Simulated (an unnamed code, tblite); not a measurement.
How well does each level of theory give the band gap of rock-salt NaF?

Reference value: 11.7 eV (measured, temperature not stated, no zero-point or thermal correction, sources range from 11.50 to 11.70; as tabulated in Koller et al. (2013), arXiv:1304.4470).

Problem. What do GFN2-xTB, LDA, PBE, r²SCAN, r²SCAN0, Hartree–Fock, G0W0@PBE give, and how far is each from the reference?

Solution. 
```csv
level (code),value (eV),cell (Å³/atom),difference (eV)
GFN2-xTB (tblite),0.10,34.21,-11.60
LDA (unnamed code),5.98 (direct),12.43,-5.72
PBE (unnamed code),6.32 (direct),12.43,-5.38
r²SCAN (unnamed code),7.14 (direct),12.43,-4.56
r²SCAN0 (unnamed code),9.77 (direct),12.43,-1.93
Hartree–Fock (unnamed code),18.38 (direct),12.43,+6.68
G0W0@PBE (unnamed code),11.05 ± 0.002 (direct),12.43,-0.65
```

Leaving aside GFN2-xTB, whose gap belongs to a badly swollen cell: Closest of these to the reference: G0W0@PBE (-0.65 eV). Hartree–Fock (+6.68 eV) misses by most.

Density-functional values are differences of (generalised) Kohn–Sham levels of a static lattice; semilocal ones lie below quasiparticle gaps as a rule. Measured values hold zero-point and thermal shifts unless a correction is named.  A ± on a computed value is a rough bar: the spread of its extrapolation, a floor set from checks against published values, or a statistical error. GFN2-xTB: the gap is read on the k mesh or supercell of the run alone and can be too large. GFN2-xTB: the cell swelled on relaxation to nearly three times the measured volume, so its gap belongs to a badly wrong structure and doesn't show what the level gives at the measured cell. GFN2-xTB: the method was fitted mainly to molecules. G0W0@PBE: a quasiparticle level at a band edge is in doubt. Values are at the measured cell; GFN2-xTB at the level's own equilibrium cell. Cutoffs and k meshes differ between the levels. The unnamed code's density-functional and Hartree–Fock values are scalar-relativistic unless marked +SOC, with PAW data made under PBE.

Differences are worked out from the printed values.

The unnamed code is a program for electronic structure.
